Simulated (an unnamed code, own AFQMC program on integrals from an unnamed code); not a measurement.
# CH₂B (doublet): quantum Monte Carlo beside coupled cluster, cc-pVDZ

How near does AFQMC come to the top of the ladder for CH₂B (doublet)?

Computed with the unnamed code, Gaussian basis, and an in-house AFQMC program on its integrals; all values are calculated. Level: cc-pVDZ, frozen cores.

Plan: PBE (unrestricted); r2SCAN (unrestricted); PBE0 (unrestricted); B3LYP (unrestricted); wB97M-V (unrestricted); B2PLYP (unrestricted); CCSD(T) on UHF; CCSDT(Q) on UHF; Phaseless AFQMC, CISD trial on UHF; Phaseless AFQMC, single-determinant trial on UHF; Free-projection AFQMC, CISD trial on UHF.

### Step 1. The geometry

The geometry is a PBE0/def2-TZVP stationary point (not a proven minimum).

4 atoms, charge 0, spin multiplicity 2.

Atoms are counted from 1 here; the program's logs count them from 0.

Bond lengths: B1–C2 1.382 Å, C2–H3 1.086 Å, C2–H4 1.086 Å. Angles: B1–C2–H3 121.6°, B1–C2–H4 121.6°, H3–C2–H4 116.9°.

### Step 2. PBE (unrestricted)

The input, in.yaml:

```yaml
crystal:
  periodic: [false, false, false]
  atoms:
    - {symbol: B, position_ang: [0.000000, 0.000000, 0.826501]}
    - {symbol: C, position_ang: [0.000000, 0.000000, -0.555344]}
    - {symbol: H, position_ang: [0.000000, -0.925158, -1.123694]}
    - {symbol: H, position_ang: [0.000000, 0.925158, -1.123694]}
basis:
  gaussian: {orbitals: cc-pVDZ}
magnetization: {spin_polarized: true, initial_magnetization: 1}
hamiltonian: {xc: {name: PBE}}
output: {orbitals: {seedname: orbitals}}
```

Launch:

```bash
dft run in.yaml --threads 1 --pin off --events-out ev --progress --plain --max-ram 1843MiB
```

The program printed:

```text
Functional definition: PBE
  name "PBE"
  cite "Perdew, Burke & Ernzerhof, Phys. Rev. Lett. 77, 3865 (1996) doi:10.1103/PhysRevLett.77.3865"
  parent pbe
  parameter kappa = 0.804
  parameter beta = 0.06672455060314922
  exchange = pbe_x(kappa = kappa, mu = beta*pi^2/3)
  correlation = pbe_c(beta = beta)
450 factors; their error is unknown
mean field evaluation 1: about -1729.7743 eV, gradient 4.2e1 eV
mean field evaluation 2: about -1692.5543 eV, gradient 7.8e1 eV
mean field evaluation 4: about -1738.4477 eV, gradient 7.4e0 eV
mean field evaluation 8: about -1738.8394 eV, gradient 3.0e-2 eV
mean field evaluation 16: about -1738.8198 eV, gradient 9.5e-6 eV
mean field evaluation 32: about -1738.7971 eV, gradient 1.6e0 eV
mean field -1738.81979346 eV, -63.9004487951 hartree, gradient 9.5e-6 eV, S^2 0.761188; 5 other end points of the search recorded, 0 dependent functions left out
reference -1738.81981980 eV, -63.9004497631 hartree; 7, 6 occupied and 31, 32 virtual orbitals, 450 factors
Total energy: -1738.81981980 eV, -63.9004497631 hartree
```

Run time: 2.5 s. Hardware: 1 thread of Arm Neoverse V1, shared host.

From the report: ⟨S²⟩ of the determinant 0.761 (pure doublet: 0.75).

### Step 3. r2SCAN (unrestricted)

in.yaml, as its differences from that of step 2:

```diff
@@ -10,3 +10,2 @@
 magnetization: {spin_polarized: true, initial_magnetization: 1}
-hamiltonian: {xc: {name: PBE}}
-output: {orbitals: {seedname: orbitals}}
+hamiltonian: {xc: {name: r2SCAN}}
```

The command is unchanged.

The program printed:

```text
Functional definition: r2SCAN
  name "r2SCAN"
  cite "Furness, Kaplan, Ning, Perdew & Sun, J. Phys. Chem. Lett. 11, 8208 (2020) doi:10.1021/acs.jpclett.0c02405"
  cite "Furness, Kaplan, Ning, Perdew & Sun, J. Phys. Chem. Lett. 11, 9248 (2020) doi:10.1021/acs.jpclett.0c03077"
  parent r2scan
  parameter k0 = 0.174
  parameter k1 = 0.065
  parameter a1 = 4.9479
  exchange = r2scan_x(k0 = k0, k1 = k1, a1 = a1)
  correlation = r2scan_c
450 factors; their error is unknown
mean field evaluation 1: about -1732.9057 eV, gradient 3.8e1 eV
mean field evaluation 2: about -1710.2151 eV, gradient 6.5e1 eV
mean field evaluation 4: about -1740.3246 eV, gradient 4.5e0 eV
mean field evaluation 8: about -1740.4736 eV, gradient 5.7e-2 eV
mean field evaluation 16: about -1740.4540 eV, gradient 2.2e-5 eV
mean field -1740.45395408 eV, -63.9605030904 hartree, gradient 2.7e-5 eV, S^2 0.775086; 1 other end points of the search recorded, 0 dependent functions left out
reference -1740.45396251 eV, -63.9605034001 hartree; 7, 6 occupied and 31, 32 virtual orbitals, 450 factors
Total energy: -1740.45396251 eV, -63.9605034001 hartree
```

It took 2 s on 1 thread of Arm Neoverse V1, shared host.

From the report: ⟨S²⟩ of the determinant 0.775 (pure doublet: 0.75).

### Step 4. PBE0 (unrestricted)

in.yaml, as its differences from that of step 3:

```diff
@@ -10,2 +10,3 @@
 magnetization: {spin_polarized: true, initial_magnetization: 1}
-hamiltonian: {xc: {name: r2SCAN}}
+hamiltonian: {xc: {name: PBE0}}
+output: {orbitals: {seedname: orbitals}}
```

The command is unchanged.

The program printed:

```text
Functional definition: PBE0
  name "PBE0"
  cite "Adamo & Barone, J. Chem. Phys. 110, 6158 (1999) doi:10.1063/1.478522"
  cite "Perdew, Burke & Ernzerhof, Phys. Rev. Lett. 77, 3865 (1996) doi:10.1103/PhysRevLett.77.3865"
  parent pbe
  parameter a = 0.25
  parameter kappa = 0.804
  parameter beta = 0.06672455060314922
  exchange = (1 - a)*pbe_x(kappa = kappa, mu = beta*pi^2/3) + a*exact_x
  correlation = pbe_c(beta = beta)
350 factors; integrals over basis functions are off by at most 9.2e-4 eV
mean field evaluation 1: about -1733.1164 eV, gradient 3.4e1 eV
mean field evaluation 2: about -1723.0550 eV, gradient 5.0e1 eV
mean field evaluation 4: about -1739.1271 eV, gradient 2.0e0 eV
mean field evaluation 8: about -1739.1582 eV, gradient 6.0e-2 eV
mean field evaluation 16: about -1738.2356 eV, gradient 6.9e0 eV
mean field -1739.15845148 eV, -63.9128942480 hartree, gradient 4.1e-5 eV, S^2 0.766997; 2 other end points of the search recorded, 0 dependent functions left out
reference -1739.15847160 eV, -63.9128949875 hartree; 7, 6 occupied and 31, 32 virtual orbitals, 350 factors
Total energy: -1739.15847160 eV, -63.9128949875 hartree
```

Wall time 1.2 s (1 thread of Arm Neoverse V1, shared host).

From the report: ⟨S²⟩ of the determinant 0.767 (pure doublet: 0.75).

### Step 5. B3LYP (unrestricted)

in.yaml, as its differences from that of step 4:

```diff
@@ -10,3 +10,2 @@
 magnetization: {spin_polarized: true, initial_magnetization: 1}
-hamiltonian: {xc: {name: PBE0}}
-output: {orbitals: {seedname: orbitals}}
+hamiltonian: {xc: {name: B3LYP}}
```

Launched as before.

The program printed, shortened:

```text
Functional definition: B3LYP
  name "B3LYP"
  cite "Stephens, Devlin, Chabalowski & Frisch, J. Phys. Chem. 98, 11623 (1994) doi:10.1021/j100096a001"
  cite "Becke, Phys. Rev. A 38, 3098 (1988) doi:10.1103/PhysRevA.38.3098"
  cite "Lee, Yang & Parr, Phys. Rev. B 37, 785 (1988) doi:10.1103/PhysRevB.37.785"
  cite "Vosko, Wilk & Nusair, Can. J. Phys. 58, 1200 (1980) doi:10.1139/p80-159"
[...]
350 factors; integrals over basis functions are off by at most 9.2e-4 eV
[...]
mean field -1741.67776946 eV, -64.0054774760 hartree, gradient 2.7e-5 eV, S^2 0.759597; 1 other end points of the search recorded, 0 dependent functions left out
reference -1741.67794414 eV, -64.0054838953 hartree; 7, 6 occupied and 31, 32 virtual orbitals, 350 factors
Total energy: -1741.67794414 eV, -64.0054838953 hartree
```

It took 0.78 s on 1 thread of Arm Neoverse V1, shared host.

From the report: ⟨S²⟩ of the determinant 0.760 (pure doublet: 0.75).

### Step 6. wB97M-V (unrestricted)

in.yaml, as its differences from that of step 5:

```diff
@@ -10,2 +10,3 @@
 magnetization: {spin_polarized: true, initial_magnetization: 1}
-hamiltonian: {xc: {name: B3LYP}}
+hamiltonian: {xc: {name: wB97M-V}}
+output: {orbitals: {seedname: orbitals}}
```

The command is unchanged.

The program printed, shortened:

```text
Functional definition: wB97M-V
  name "wB97M-V"
  cite "Mardirossian & Head-Gordon, J. Chem. Phys. 144, 214110 (2016) doi:10.1063/1.4952647"
  cite "Becke, J. Chem. Phys. 107, 8554 (1997) doi:10.1063/1.475007"
  cite "Vydrov & Van Voorhis, J. Chem. Phys. 133, 244103 (2010) doi:10.1063/1.3521275"
  # Of w^i u^j: cxij and so on, Table III.
[...]
  gx(w, u) = 1 - cx + cx01*u + cx10*w
  gss(w, u) = css00 + css04*u^4 + css10*w + css20*w^2 + css43*w^4*u^3
  gos(w, u) = cos00 + cos10*w + (cos20 + cos21*u)*w^2 + (cos60 + cos61*u)*w^6
[...]
      + integral(e_c_pw_mod_opposite_spin*gos(b97_w_opposite, b97_u_opposite)) + vv10(b, c)
350 factors; integrals over basis functions are off by at most 9.2e-4 eV
125 factors; integrals over basis functions are off by at most 4.4e-6 eV
[...]
mean field -1740.44860649 eV, -63.9603065701 hartree, gradient 1.9e-5 eV, S^2 0.760816; 1 other end points of the search recorded, 0 dependent functions left out
reference -1740.44863565 eV, -63.9603076418 hartree; 7, 6 occupied and 31, 32 virtual orbitals, 350 factors
Total energy: -1740.44863565 eV, -63.9603076418 hartree
```

Wall time 3 s (1 thread of Arm Neoverse V1, shared host).

From the report: ⟨S²⟩ of the determinant 0.761 (pure doublet: 0.75).

### Step 7. B2PLYP (unrestricted)

in.yaml, as its differences from that of step 6:

```diff
@@ -10,3 +10,3 @@
 magnetization: {spin_polarized: true, initial_magnetization: 1}
-hamiltonian: {xc: {name: wB97M-V}}
-output: {orbitals: {seedname: orbitals}}
+hamiltonian: {xc: {name: B2PLYP}}
+correlation: {electrons: outside_noble_gas}
```

Launched as before.

The program printed, shortened:

```text
Functional definition: B2PLYP
  name "B2PLYP"
  cite "Grimme, J. Chem. Phys. 124, 034108 (2006) doi:10.1063/1.2148954"
  cite "Becke, Phys. Rev. A 38, 3098 (1988) doi:10.1103/PhysRevA.38.3098"
  cite "Lee, Yang & Parr, Phys. Rev. B 37, 785 (1988) doi:10.1103/PhysRevB.37.785"
[...]
350 factors; integrals over basis functions are off by at most 9.2e-4 eV
[...]
mean field -1737.71464532 eV, -63.8598353501 hartree, gradient 1.6e-6 eV, S^2 0.775808; 4 other end points of the search recorded, 0 dependent functions left out
2 core orbitals not correlated: weight in the atoms' cores, before any rotation towards them, 1.000 or more for the frozen orbitals, at most 0.000 for the correlated occupied ones
reference -1737.71475738 eV, -63.8598394685 hartree; 5, 4 occupied and 31, 32 virtual orbitals, 350 factors
second order -6.36102389 eV of doubles, -0.00000000 eV of singles
Total energy: -1739.43223383 eV, -63.9229555639 hartree
```

Wall time 2.5 s (1 thread of Arm Neoverse V1, shared host).

From the report: ⟨S²⟩ of the determinant 0.776 (pure doublet: 0.75).

### Step 8. CCSD(T) on UHF

in.yaml, as its differences from that of step 7:

```diff
@@ -10,3 +10,2 @@
 magnetization: {spin_polarized: true, initial_magnetization: 1}
-hamiltonian: {xc: {name: B2PLYP}}
-correlation: {electrons: outside_noble_gas}
+correlation: {method: ccsd_t, electrons: outside_noble_gas, hamiltonian_folder: ham}
```

The command is unchanged.

The program printed, shortened:

```text
Functional definition: HF
  name "HF"
  cite "Fock, Z. Phys. 61, 126 (1930) doi:10.1007/BF01340294"
  parent pbe
[...]
350 factors; integrals over basis functions are off by at most 9.2e-4 eV
[...]
mean field -1730.25132932 eV, -63.5855635460 hartree, gradient 1.8e-6 eV, S^2 0.921526; 12 other end points of the search recorded, 0 dependent functions left out
determinant -1730.25132932 eV, -63.5855635460 hartree, with singles and doubles -1735.91010111 eV, -63.7935195737 hartree
determinant -1729.54111343 eV, -63.5594635936 hartree, with singles and doubles -1734.93626337 eV, -63.7577316967 hartree
determinant -1729.43619736 eV, -63.5556079990 hartree, with singles and doubles -1734.97138970 eV, -63.7590225656 hartree
determinant -1728.62596128 eV, -63.5258323724 hartree, with singles and doubles -1733.33122496 eV, -63.6987476231 hartree
determinant -1727.50304203 eV, -63.4845658508 hartree, with singles and doubles -1733.06937854 eV, -63.6891249446 hartree
determinant -1727.34202008 eV, -63.4786484035 hartree, with singles and doubles -1733.03952239 eV, -63.6880277516 hartree
2 core orbitals not correlated: weight in the atoms' cores, before any rotation towards them, 1.000 or more for the frozen orbitals, at most 0.000 for the correlated occupied ones
reference -1730.25132932 eV, -63.5855635460 hartree; 5, 4 occupied and 31, 32 virtual orbitals, 350 factors
second order -4.82386138 eV of doubles, -0.00000000 eV of singles
cycle   1  -5.66024658 eV  change   -1.5e-3 eV  update   2.2e-3
[...]
cycle   8  -5.66321194 eV  change   -6.2e-6 eV  update   5.3e-6
perturbative correction -0.20691852 eV, -0.0076041153 hartree
Total energy: -1736.12145977 eV, -63.8012868613 hartree
```

It took 2.6 s on 1 thread of Arm Neoverse V1, shared host.

From the report: ⟨S²⟩ of the determinant 0.922 (pure doublet: 0.75); correlation -5.8701 eV; T1 0.046; largest double amplitude 0.12.

This run also writes the integrals to the folder ham.

(Part 1 of 2 ends here.)
